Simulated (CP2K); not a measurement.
**C2H6S (dimethyl sulfide) at PBE/TZV2P-MOLOPT-PBE-GTH (core potential)**

Aim: a single-point energy of C2H6S (dimethyl sulfide). 

Program for the calculation: CP2K 2026.2.

**Experimental background.**

From NIST CCCBDB, for the gas: dipole moment 1.5 D.

The runs below are set against these values where they give the same quantity.

### Step 1. The system as given

C2H6S has 9 atoms, charge 0, and is taken as a singlet. As SMILES, `CSC`. The coordinates come from a PBE0-D4/def2-TZVP relaxation.

Bond lengths: C1–S2 1.795 Å, S2–C3 1.795 Å, C1–H4 1.092 Å, C1–H5 1.090 Å, C1–H6 1.092 Å, C3–H7 1.092 Å, C3–H8 1.090 Å, C3–H9 1.092 Å. Some angles: C1–S2–C3 99.4°, S2–C1–H4 111.2°, S2–C1–H5 107.2°, S2–C1–H6 111.2°, S2–C3–H7 111.2°, S2–C3–H8 107.2°, S2–C3–H9 111.2°, H4–C1–H5 108.7°, H4–C1–H6 109.7°, H5–C1–H6 108.7°.

### Step 2. A single-point energy at PBE/TZV2P-MOLOPT-PBE-GTH (core potential)

Contents of molecule.xyz:

```xyz
9

C     -0.474900     1.046900    -0.732500
S      0.826500    -0.185400    -0.836000
C      0.522600    -1.063400     0.700100
H     -1.461300     0.579200    -0.706700
H     -0.404700     1.666000    -1.627400
H     -0.347400     1.684100     0.145100
H     -0.474300    -1.508800     0.710500
H      1.262800    -1.861300     0.767400
H      0.639300    -0.403800     1.562500
```

Contents of calc.inp:

```
&global
 project calc
 run_type ENERGY
 print_level MEDIUM
&end global
&force_eval
 method Quickstep
 &dft
  basis_set_file_name BASIS_MOLOPT_UZH
  potential_file_name POTENTIAL_UZH
  &qs
   method GPW
   eps_default 1.0E-10
  &end qs
  &mgrid
   cutoff 400
   rel_cutoff 50
   ngrids 4
  &end mgrid
  &poisson
   periodic NONE
   poisson_solver MULTIPOLE
  &end poisson
  &scf
   scf_guess ATOMIC
   eps_scf 1.0E-06
   max_scf 50
   &ot
    minimizer DIIS
    preconditioner FULL_SINGLE_INVERSE
   &end ot
   &outer_scf
    eps_scf 1.0E-06
    max_scf 8
   &end outer_scf
  &end scf
  &xc
   &xc_functional PBE
   &end xc_functional
  &end xc
  &print
   &moments
    periodic F
    reference COM
    max_moment 1
   &end moments
   &mo_cubes
    nlumo 3
    nhomo -1
    write_cube F
   &end mo_cubes
   &hirshfeld OFF
   &end hirshfeld
  &end print
 &end dft
 &subsys
  &cell
   abc 9.7 10.5 10.2
   periodic NONE
  &end cell
  &topology
   coord_file_name molecule.xyz
   coord_file_format XYZ
   &center_coordinates
   &end center_coordinates
  &end topology
  &kind C
   basis_set TZV2P-MOLOPT-PBE-GTH-q4
   potential GTH-PBE-q4
  &end kind
  &kind S
   basis_set TZV2P-MOLOPT-PBE-GTH-q6
   potential GTH-PBE-q6
  &end kind
  &kind H
   basis_set TZV2P-MOLOPT-PBE-GTH-q1
   potential GTH-PBE-q1
  &end kind
 &end subsys
&end force_eval
```

Run with:

```sh
$ OMP_NUM_THREADS=1 cp2k.psmp calc.inp > calc.out
```

Log:

```text
CP2K| version string:                                       CP2K version 2026.2
[...]
 GLOBAL| Method name                                                        CP2K
[...]
 GLOBAL| Run type                                                         ENERGY
[...]
 DFT| Spin restricted Kohn-Sham (RKS) calculation                            RKS
 DFT| Multiplicity                                                             1
[...]
 DFT| Charge                                                                   0
[...]
 FUNCTIONAL| PBE:
 QS| Method:                                                                 GPW
[...]
 QS| Density cutoff [a.u.]:                                                200.0
[...]
 QS| Relative density cutoff [a.u.]:                                        25.0
[...]
                             - Atoms:                                          9
[...]
                             - Spherical basis functions:                    171
[...]
 Number of electrons:                                                         20
[...]
     1 OT DIIS     0.80E-01    1.0     0.12585644       -22.5550281710 -2.26E+01
[...]
    36 OT DIIS     0.80E-01    1.0     0.00000075       -25.1518976528 -2.85E-10
  *** SCF run converged in    36 steps ***
[...]
  Overlap energy of the core charge distribution:               0.00000185999452
  Self energy of the core charge distribution:                -59.27418714047921
  Core Hamiltonian energy:                                     16.78702791051824
  Hartree energy:                                              25.23682263093962
  Exchange-correlation energy:                                 -7.90156291381477
  Total energy:                                               -25.15189765284163
[...]
                     Mulliken Population Analysis
 #  Atom  Element  Kind  Atomic population                           Net charge
       1     C        1          3.836423                              0.163577
       2     S        2          6.398234                             -0.398234
       3     C        1          3.836887                              0.163113
       4     H        3          0.995596                              0.004404
       5     H        3          0.972461                              0.027539
       6     H        3          0.996189                              0.003811
       7     H        3          0.995802                              0.004198
       8     H        3          0.972500                              0.027500
       9     H        3          0.995907                              0.004093
 # Total charge                             20.000000                 -0.000000
[...]
  Dipole moment [Debye]
    X= -0.1069981E+01 Y=  0.2348471E+00 Z=  0.1083550E+01  Total=      1.5408088
[...]
 HOMO - LUMO gap [eV] :    5.226272
 ENERGY| Total FORCE_EVAL ( QS ) energy [hartree]            -25.151897652841626
[...]
```

Wall time 39 s (1 thread of Arm Neoverse V2, shared host); peak memory 0.79 GiB.

### Step 3. What came out

At PBE/TZV2P-MOLOPT-PBE-GTH (core potential):

```
     quantity         value
 total energy  -25.15190 Eh
dipole moment        1.54 D
  HOMO energy      -4.94 eV
  LUMO energy       0.29 eV
HOMO–LUMO gap       5.23 eV
```

The measured dipole moment is 1.50 D (NIST CCCBDB); the computed value is 0.04 D (2.7 %) too high.
